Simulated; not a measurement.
**LiPH2 (triplet): inputs that go wrong at distance P1–H3 = 1.304 Å**

3 inputs are run for LiPH2 (triplet) as typed; the log has to tell whether the result can be used and what must change.

The runs use an electronic-structure code, Gaussian basis; the settings change from run to run.

50 further runs of the same task are left out: 33 for a known fault of the program, 10 that didn't finish, 7 set aside as unsound or not needed.

## 1. What is computed

The geometry derives from a PBE0/def2-TZVP stationary point (not a proven minimum). One bond is set to the value named and the two fragments are kept rigid.

4 atoms, charge 0, spin multiplicity 3.

Atoms are counted from 1 here; the program's logs count them from 0.

Bond lengths: P1–H3 1.304 Å, P1–H4 1.420 Å. Angles: H3–P1–H4 93.2°.

## 2. Input 1

The input, in.yaml:

```yaml
crystal:
  periodic: [false, false, false]
  atoms:
    - {symbol: P, position_ang: [0.000000, 0.028376, 0.491950]}
    - {symbol: Li, position_ang: [0.000000, -0.000053, -2.574454]}
    - {symbol: H, position_ang: [0.000000, 0.463381, 1.721254]}
    - {symbol: H, position_ang: [0.000000, -1.334990, 0.889745]}
basis:
  gaussian: {orbitals: cc-pVDZ}
magnetization: {spin_polarized: false, initial_magnetization: 2}
correlation: {active_space: {window: {electrons: 4, orbitals: 4}, states: [{multiplicity: 3, weights: [1, 1, 1, 1, 1, 1, 1, 1, 1, 1, 1, 1, 1, 1, 1, 1, 1, 1, 1, 1, 1, 1, 1, 1, 1, 1, 1, 1, 1, 1]}]}}
```

Launch:

```console
$ dft run in.yaml --threads 1 --pin off --events-out ev --progress --plain --max-ram 2393MiB
```

Standard output:

```text
Functional definition: HF
  name "HF"
  cite "Fock, Z. Phys. 61, 126 (1930) doi:10.1007/BF01340294"
  parent pbe
  exchange = exact_x
  correlation = 0
781 factors; integrals over basis functions are off by at most 2.2e-7 eV
mean field evaluation 1: about -9504.1653 eV, gradient 8.2e0 eV
mean field evaluation 2: about -9504.1879 eV, gradient 8.2e0 eV
mean field evaluation 4: about -9504.6906 eV, gradient 5.9e-1 eV
mean field evaluation 8: about -9504.6959 eV, gradient 1.4e-1 eV
mean field evaluation 16: about -9504.6964 eV, gradient 2.2e-6 eV
mean field -9504.69644934 eV, -349.2911519987 hartree, gradient 2.2e-6 eV, S^2 2.000000; 2 other end points of the search recorded, 0 dependent functions left out
reference -9504.69644934 eV, -349.2911519987 hartree; 11, 9 occupied and 31, 33 virtual orbitals, 781 factors
Error: 30 states are sought, and the space of determinants holds 15 states of this symmetry and spin
```

Run time: 0.45 s. Hardware: 1 thread of Arm Neoverse V1, shared host.

What is wrong: The run stopped with an error. The list of states asked for (weights, spin or count) can't be met. To mend it, mend what the message names.

## 3. Input 2

The input, in.yaml:

```yaml
crystal:
  periodic: [false, false, false]
  atoms:
    - {symbol: P, position_ang: [0.000000, 0.028376, 0.491950]}
    - {symbol: Li, position_ang: [0.000000, -0.000053, -2.574454]}
    - {symbol: H, position_ang: [0.000000, 0.463381, 1.721254]}
    - {symbol: H, position_ang: [0.000000, -1.334990, 0.889745]}
basis:
  gaussian: {orbitals: 6-31G}
magnetization: {spin_polarized: false, initial_magnetization: 2}
correlation: {active_space: {window: {electrons: 4, orbitals: 4}, states: [{multiplicity: 3, weights: [1, 1]}], root: 2}}
```

The command is unchanged.

Standard output:

```text
Error: the active space averages no state 2, counted from zero
```

Wall time 0.03 s (1 thread of Arm Neoverse V1, shared host).

What is wrong: The run was refused. The root asked for lies beyond the states averaged. Fix: average more states or name a lower root.

## 4. Input 3

The input, in.yaml:

```yaml
crystal:
  periodic: [false, false, false]
  atoms:
    - {symbol: P, position_ang: [0.000000, 0.028376, 0.491950]}
    - {symbol: Li, position_ang: [0.000000, -0.000053, -2.574454]}
    - {symbol: H, position_ang: [0.000000, 0.463381, 1.721254]}
    - {symbol: H, position_ang: [0.000000, -1.334990, 0.889745]}
basis:
  gaussian: {orbitals: 6-31G, point_charges: [{charge: -1.00, position_ang: [4.051, -0.710, -0.226]}]}
magnetization: {spin_polarized: false, initial_magnetization: 2}
correlation: {active_space: {ras: {orbitals: [3, 2, 15], electrons: 5, max_holes: 2, max_particles: 2}, fixed_orbitals: true}}
accuracy: high
output: {forces: true}
```

Launched as before.

Standard output:

```text
Functional definition: HF
  name "HF"
  cite "Fock, Z. Phys. 61, 126 (1930) doi:10.1007/BF01340294"
  parent pbe
  exchange = exact_x
  correlation = 0
565 factors; integrals over basis functions are off by at most 2.9e-9 eV
mean field evaluation 1: about -9502.9051 eV, gradient 8.0e0 eV
mean field evaluation 2: about -9502.9569 eV, gradient 8.1e0 eV
mean field evaluation 4: about -9503.4586 eV, gradient 4.1e-1 eV
mean field evaluation 8: about -9503.4628 eV, gradient 1.2e-1 eV
mean field evaluation 16: about -9503.4631 eV, gradient 2.3e-7 eV
mean field -9503.46310145 eV, -349.2458272995 hartree, gradient 3.7e-8 eV, S^2 2.000000; 0 other end points of the search recorded, 0 dependent functions left out
reference -9503.46310145 eV, -349.2458272995 hartree; 11, 9 occupied and 15, 17 virtual orbitals, 565 factors
Error: 5 electrons in 20 orbitals form no window around the highest filled level of the reference
```

Wall time 0.27 s (1 thread of Arm Neoverse V1, shared host).

What is wrong: The run stopped with an error. The electron count of the restricted space is wrong. Cure: count the correlated electrons again.

## 5. Summary

```tsv
input	level	ended	cause	time
1	CASSCF(4,4)/cc-pVDZ	stopped by an error	the list of states asked for (weights, spin or count) can't be met	0.45 s
2	CASSCF(4,4)/6-31G	refused	the root asked for lies beyond the states averaged	0.03 s
3	CISD/6-31G	stopped by an error	the electron count of the restricted space is wrong	0.27 s
```

2 stopped by an error, 1 refused.
